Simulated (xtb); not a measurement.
xtb input (GFN2-xTB):

```bash
xtb mol.xyz --gfn 2 --sp --chrg 0 --uhf 2
```
mol.xyz:
```
2

Cl    -0.00000000    -0.00000000    -0.07122178
H      0.00000000     0.00000000     1.21077034
```

Output:

```
-----------------------------------------------------------
     |                   =====================                   |
     |                           x T B                           |
     |                   =====================                   |
     |                         S. Grimme                         |
     |          Mulliken Center for Theoretical Chemistry        |
     |                    University of Bonn                     |
      -----------------------------------------------------------

   xtb is free software: you can redistribute it and/or modify it under
   the terms of the GNU Lesser General Public License as published by
   the Free Software Foundation, either version 3 of the License, or
   (at your option) any later version.

   xtb is distributed in the hope that it will be useful,
   but WITHOUT ANY WARRANTY; without even the implied warranty of
   MERCHANTABILITY or FITNESS FOR A PARTICULAR PURPOSE.  See the
   GNU Lesser General Public License for more details.

   Cite this work as:
   * C. Bannwarth, E. Caldeweyher, S. Ehlert, A. Hansen, P. Pracht,
     J. Seibert, S. Spicher, S. Grimme, WIREs Comput. Mol. Sci., 2020, 11,
     e01493. DOI: 10.1002/wcms.1493

   for GFN2-xTB:
   * C. Bannwarth, S. Ehlert and S. Grimme., J. Chem. Theory Comput., 2019,
     15, 1652-1671. DOI: 10.1021/acs.jctc.8b01176
   for GFN1-xTB:
   * S. Grimme, C. Bannwarth, P. Shushkov, J. Chem. Theory Comput., 2017,
     13, 1989-2009. DOI: 10.1021/acs.jctc.7b00118
   for GFN0-xTB:
   * P. Pracht, E. Caldeweyher, S. Ehlert, S. Grimme, ChemRxiv, 2019, preprint.
     DOI: 10.26434/chemrxiv.8326202.v1
   for GFN-FF:
   * S. Spicher and S. Grimme, Angew. Chem. Int. Ed., 2020, 59, 15665-15673.
     DOI: 10.1002/anie.202004239

   for ALPB and GBSA implicit solvation:
   * S. Ehlert, M. Stahn, S. Spicher, S. Grimme, J. Chem. Theory Comput.,
     2021, 17, 4250-4261. DOI: 10.1021/acs.jctc.1c00471

   for ddCOSMO and CPCM-X implicit solvation:
   * M. Stahn, S. Ehlert, S. Grimme, J. Phys. Chem. A,
     2023, XX, XXXX-XXXX. DOI: 10.1021/acs.jpca.3c04382

   for DFT-D4:
   * E. Caldeweyher, C. Bannwarth and S. Grimme, J. Chem. Phys., 2017,
     147, 034112. DOI: 10.1063/1.4993215
   * E. Caldeweyher, S. Ehlert, A. Hansen, H. Neugebauer, S. Spicher,
     C. Bannwarth and S. Grimme, J. Chem. Phys., 2019, 150, 154122.
     DOI: 10.1063/1.5090222
   * E. Caldeweyher, J.-M. Mewes, S. Ehlert and S. Grimme, Phys. Chem. Chem. Phys.
     2020, 22, 8499-8512. DOI: 10.1039/D0CP00502A

   for sTDA-xTB:
   * S. Grimme and C. Bannwarth, J. Chem. Phys., 2016, 145, 054103.
     DOI: 10.1063/1.4959605

   in the mass-spec context:
   * V. Asgeirsson, C. Bauer and S. Grimme, Chem. Sci., 2017, 8, 4879.
     DOI: 10.1039/c7sc00601b
   * J. Koopman and S. Grimme, ACS Omega 2019, 4, 12, 15120-15133.
     DOI: 10.1021/acsomega.9b02011

   for metadynamics refer to:
   * S. Grimme, J. Chem. Theory Comput., 2019, 155, 2847-2862
     DOI: 10.1021/acs.jctc.9b00143

   for SPH calculations refer to:
   * S. Spicher and S. Grimme, J. Chem. Theory Comput., 2021, 17, 1701-1714
     DOI: 10.1021/acs.jctc.0c01306

   for ONIOM refer to:
   * C. Plett, A. Katbashev, S. Ehlert, S. Grimme, M. Bursch,
     Phys. Chem. Chem. Phys., 2023, 25, 17860-17868. DOI: 10.1039/D3CP02178E

   for DIPRO refer to:
   * J. Kohn, N. Gildemeister, S. Grimme, D. Fazzi, A. Hansen,
     J. Chem. Phys., 2023, just accepted.

   for PTB refer to:
   * S. Grimme, M. Mueller, A. Hansen, J. Chem. Phys., 2023, 158, 124111.
     DOI: 10.1063/5.0137838

   with help from (in alphabetical order)
   P. Atkinson, C. Bannwarth, F. Bohle, G. Brandenburg, E. Caldeweyher
   M. Checinski, S. Dohm, S. Ehlert, S. Ehrlich, I. Gerasimov, C. Hölzer
   A. Katbashev, J. Kohn, J. Koopman, C. Lavigne, S. Lehtola, F. März, M. Müller,
   F. Musil, H. Neugebauer, J. Pisarek, C. Plett, P. Pracht, F. Pultar,
   J. Seibert, P. Shushkov, S. Spicher, M. Stahn, M. Steiner, T. Strunk,
   J. Stückrath, T. Rose, and J. Unsleber

   ID    Z sym.   atoms
    1   17 Cl     1
    2    1 H      2

           -------------------------------------------------
          |                Calculation Setup                |
           -------------------------------------------------

           -------------------------------------------------
          |                 G F N 2 - x T B                 |
           -------------------------------------------------

        Reference                      10.1021/acs.jctc.8b01176
      * Hamiltonian:
        H0-scaling (s, p, d)           1.850000    2.230000    2.230000
        zeta-weighting                 0.500000
      * Dispersion:
        s8                             2.700000
        a1                             0.520000
        a2                             5.000000
        s9                             5.000000
      * Repulsion:
        kExp                           1.500000    1.000000
        rExp                           1.000000
      * Coulomb:
        alpha                          2.000000
        third order                    shell-resolved
        anisotropic                    true
        a3                             3.000000
        a5                             4.000000
        cn-shift                       1.200000
        cn-exp                         4.000000
        max-rad                        5.000000

          ...................................................
          :                      SETUP                      :
          :.................................................:
          :  # basis functions                  11          :
          :  # atomic orbitals                  10          :
          :  # shells                            4          :
          :  # electrons                         8          :
          :  max. iterations                   250          :
          :  Hamiltonian                  GFN2-xTB          :
          :  restarted?                      false          :
          :  GBSA solvation                  false          :
          :  PC potential                    false          :
          :  electronic temp.          300.0000000     K    :
          :  accuracy                    1.0000000          :
          :  -> integral cutoff          0.2500000E+02      :
          :  -> integral neglect         0.1000000E-07      :
          :  -> SCF convergence          0.1000000E-05 Eh   :
          :  -> wf. convergence          0.1000000E-03 e    :
          :  Broyden damping             0.4000000          :
          :  net charge                          0          :
          :  unpaired electrons                  2          :
          ...................................................

 iter      E             dE          RMSdq      gap      omega  full diag
   1     -4.7290173 -0.472902E+01  0.785E+00    3.09       0.0  T
   2     -4.7308450 -0.182769E-02  0.499E+00    3.05       1.0  T
   3     -4.7324647 -0.161970E-02  0.953E-01    3.02       1.0  T
   4     -4.7329222 -0.457478E-03  0.867E-01    3.27       1.0  T
   5     -4.7328585  0.636651E-04  0.101E+00    3.29       1.0  T
   6     -4.7331551 -0.296586E-03  0.144E-02    3.25       4.9  T
   7     -4.7331551 -0.176840E-07  0.824E-03    3.25       8.6  T
   8     -4.7331552 -0.479974E-08  0.362E-04    3.25     195.6  T
   9     -4.7331552 -0.450369E-10  0.646E-05    3.25    1093.8  T

   *** convergence criteria satisfied after 9 iterations ***

         #    Occupation            Energy/Eh            Energy/eV
      -------------------------------------------------------------
         1        2.0000           -1.0810359             -29.4165
         2        2.0000           -0.5433701             -14.7859
         3        1.5000           -0.4808348             -13.0842
         4        1.5000           -0.4808348             -13.0842
         5        1.0000           -0.1442751              -3.9259 (HOMO)
         6                         -0.0247786              -0.6743 (LUMO)
         7                         -0.0247786              -0.6743
         8                         -0.0225147              -0.6127
         9                         -0.0225147              -0.6127
        10                          0.2106266               5.7314
      -------------------------------------------------------------
                  HL-Gap            0.1194965 Eh            3.2517 eV
             Fermi-level           -0.2826808 Eh           -7.6921 eV

 transition dipole moment (au) for excitation:           4           5
     X       Y       Z
  -0.1599   0.2119   0.0000  total (au/Debye):    0.265   0.675
 dE (eV)             :    9.158
 oscillator strength :  0.22355E-01

 SCC (total)                   0 d,  0 h,  0 min,  0.002 sec
 SCC setup                      ...        0 min,  0.000 sec (  3.596%)
 Dispersion                     ...        0 min,  0.000 sec (  0.931%)
 classical contributions        ...        0 min,  0.000 sec (  0.517%)
 integral evaluation            ...        0 min,  0.000 sec ( 10.114%)
 iterations                     ...        0 min,  0.001 sec ( 57.047%)
 molecular gradient             ...        0 min,  0.000 sec (  7.154%)
 printout                       ...        0 min,  0.000 sec ( 20.189%)

         :::::::::::::::::::::::::::::::::::::::::::::::::::::
         ::                     SUMMARY                     ::
         :::::::::::::::::::::::::::::::::::::::::::::::::::::
         :: total energy              -4.726257401321 Eh    ::
         :: gradient norm              0.235822991990 Eh/a0 ::
         :: HOMO-LUMO gap              3.251664644799 eV    ::
         ::.................................................::
         :: SCC energy                -4.733155151884 Eh    ::
         :: -> isotropic ES            0.000730913249 Eh    ::
         :: -> anisotropic ES          0.001233188691 Eh    ::
         :: -> anisotropic XC         -0.012093878309 Eh    ::
         :: -> dispersion             -0.000187702984 Eh    ::
         :: repulsion energy           0.006897750563 Eh    ::
         :: add. restraining           0.000000000000 Eh    ::
         :: total charge              -0.000000000000 e     ::
         :::::::::::::::::::::::::::::::::::::::::::::::::::::

           -------------------------------------------------
          |                Property Printout                |
           -------------------------------------------------

    * Orbital Energies and Occupations

         #    Occupation            Energy/Eh            Energy/eV
      -------------------------------------------------------------
         1        2.0000           -1.0810359             -29.4165
         2        2.0000           -0.5433701             -14.7859
         3        1.5000           -0.4808348             -13.0842
         4        1.5000           -0.4808348             -13.0842
         5        1.0000           -0.1442751              -3.9259 (HOMO)
         6                         -0.0247786              -0.6743 (LUMO)
         7                         -0.0247786              -0.6743
         8                         -0.0225147              -0.6127
         9                         -0.0225147              -0.6127
        10                          0.2106266               5.7314
      -------------------------------------------------------------
                  HL-Gap            0.1194965 Eh            3.2517 eV
             Fermi-level           -0.2826808 Eh           -7.6921 eV

     #   Z          covCN         q      C6AA      α(0)
     1  17 Cl       0.844    -0.045   100.488    15.335
     2   1 H        0.844     0.045     2.412     2.434

 Mol. C6AA /au·bohr⁶  :        134.010092
 Mol. C8AA /au·bohr⁸  :       4920.563391
 Mol. α(0) /au        :         17.769600
Note: The following floating-point exceptions are signalling: IEEE_UNDERFLOW_FLAG IEEE_DENORMAL
normal termination of xtb

Wiberg/Mayer (AO) data.
largest (>0.10) Wiberg bond orders for each atom

 ---------------------------------------------------------------------------
     #   Z sym  total        # sym  WBO       # sym  WBO       # sym  WBO
 ---------------------------------------------------------------------------
     1  17 Cl   0.879 --     2 H    0.879
     2   1 H    0.879 --     1 Cl   0.879
 ---------------------------------------------------------------------------

Topologies differ in total number of bonds
Writing topology from bond orders to xtbtopo.mol

molecular dipole:
                 x           y           z       tot (Debye)
 q only:        0.000       0.000       0.108
   full:        0.000       0.000       0.792       2.013
molecular quadrupole (traceless):
                xx          xy          yy          xz          yz          zz
 q only:       -0.116       0.000      -0.116       0.000       0.000       0.232
  q+dip:        0.035       0.000       0.035      -0.000      -0.000      -0.071
   full:        0.219      -0.000       0.219       0.000      -0.000      -0.439

           -------------------------------------------------
          | TOTAL ENERGY               -4.726257401321 Eh   |
          | GRADIENT NORM               0.235822991990 Eh/α |
          | HOMO-LUMO GAP               3.251664644799 eV   |
           -------------------------------------------------

------------------------------------------------------------------------
------------------------------------------------------------------------
 total:
 SCF:
```
